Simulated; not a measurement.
A calculation on rhombohedral A7 Bi returned lattice constant a 4.498 Å, lattice parameter c 12.442 Å, cohesive energy 2.27 eV/atom.

For reference: lattice constant a 4.533 Å (measured, low temperature, zero-point motion not removed, hexagonal setting; as tabulated in Arnaud et al. (2016), arXiv:1602.08959); lattice parameter c 11.796 Å (measured, low temperature, zero-point motion not removed, hexagonal setting; as tabulated in Arnaud et al. (2016), arXiv:1602.08959).

Which level of theory produced these numbers?
(A) LDA
(B) PBE
(C) revPBE
(D) PBE0

D, PBE0

The others give: LDA 4.492 Å, 11.501 Å, 3.47 eV/atom; PBE 4.580 Å, 12.195 Å, 2.53 eV/atom; revPBE 4.595 Å, 12.602 Å, 2.13 eV/atom.

Unless a cell is named, each level is at its own relaxed cell (LDA 33.49, PBE 36.92, PBE0 36.33, revPBE 38.41 Å³/atom).

Caveats: LDA has no dispersion term either, though it tends to give short spacings of layers, chains or molecules (LDA); for a layered or molecular solid the relaxed cell lies over 5 % above the published volume, where the minimum can be shallow (PBE, revPBE); the cell comes from a level without a dispersion term, which matters for the spacing of layers, chains or molecules (PBE, revPBE, PBE0). The program's density-functional and Hartree–Fock values are scalar-relativistic unless marked +SOC, with PAW data made under PBE.
